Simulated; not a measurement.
## Property card for SnAu

SnAu:
```
CELL_PARAMETERS angstrom
      4.33709     0.00000     0.00000
     -2.16855     3.75603     0.00000
      0.00000     0.00000     5.54673
ATOMIC_POSITIONS crystal
  Sn 0.66667 0.33333 0.75000
  Sn 0.33333 0.66667 0.25000
  Au 0.00000 0.00000 0.50000
  Au 0.00000 0.00000 0.00000
```

Space group P6_3/mmc (No. 194), NiAs type; conventional cell a = 4.337 Å, b = 4.337 Å, c = 5.547 Å, α = 90.00°, β = 90.00°, γ = 120.00°.

Method: PBEsol in a plane-wave PAW code. Geometry: relaxed at this level of theory. Other levels are named where they apply.

**Cell and energy**

```json
{
 "volume_per_atom": "22.59 Å³",
 "density": "11.60 g/cm³",
 "Formation energy from the elements (no fitted shifts)": "-0.19 eV/atom"
}
```

**Electronic structure**

```json
{
 "electronic_character": "metallic (no gap)",
 "Density of states at the Fermi level": "0.33 states/eV per atom (mean over ±0.08 eV)",
 "Gap with spin–orbit coupling": "none (metallic)"
}
```

**Mechanics**

```json
{
 "Bulk modulus (Birch–Murnaghan fit)": "889 kbar",
 "Pressure derivative B′": "5.1",
 "Elastic constants (relaxed ions, GPa)": "C11 = 111, C12 = 82.3, C13 = 64.2, C33 = 168, C44 = 29.0",
 "mechanical_stability": "stable (all eigenvalues of C positive)",
 "hill_bulk_and_shear_moduli": "89.5 and 23.9 GPa",
 "Young's modulus": "65.8 GPa",
 "Poisson's ratio": "0.38",
 "debye_temperature_from_the_elastic_constants": "171 K"
}
```

**Phonons**

```json
{
 "highest_zone_centre_frequency": "161 cm⁻¹",
 "zone_centre_stability": "no imaginary mode at Γ"
}
```

Measured values beside these (the calculation is for a static lattice, so differences also hold thermal and zero-point effects unless the basis says static lattice):

| quantity | measured | PBEsol | basis and source |
|---|---|---|---|
| ΔH_f (eV/atom) | -0.16 | -0.19 | room temperature; 298 K; as given in Amanda Wang, Ryan Kingsbury, Matthew McDermott et al., Scientific Reports (2021), doi:10.1038/s41598-021-94550-5 |

The first step of the workflow began from a Materials Project structure, measured or hypothetical; the Crystallography Open Database files this formula in space group No. 194, but the cells were not matched. Whether it is the stable phase at ambient conditions was not checked. The cell was relaxed with PBEsol under the symmetry of its start. As this level gives no gap, shear constants depend on the k-mesh and smearing (Fermi–Dirac, 0.1 eV here). As this level gives no gap, phonon frequencies hold no LO–TO term and depend on the k-mesh and smearing (Fermi–Dirac, 0.1 eV here). Axis ratios of metals converge slowly with the k-mesh, so a and c are less sure than the volume. The references are the lowest solids computed at this level, not always the standard phases. Scalar-relativistic: spin–orbit coupling is off unless named, which matters more the heavier the elements.

Potentials: the later of the program's two PAW sets.
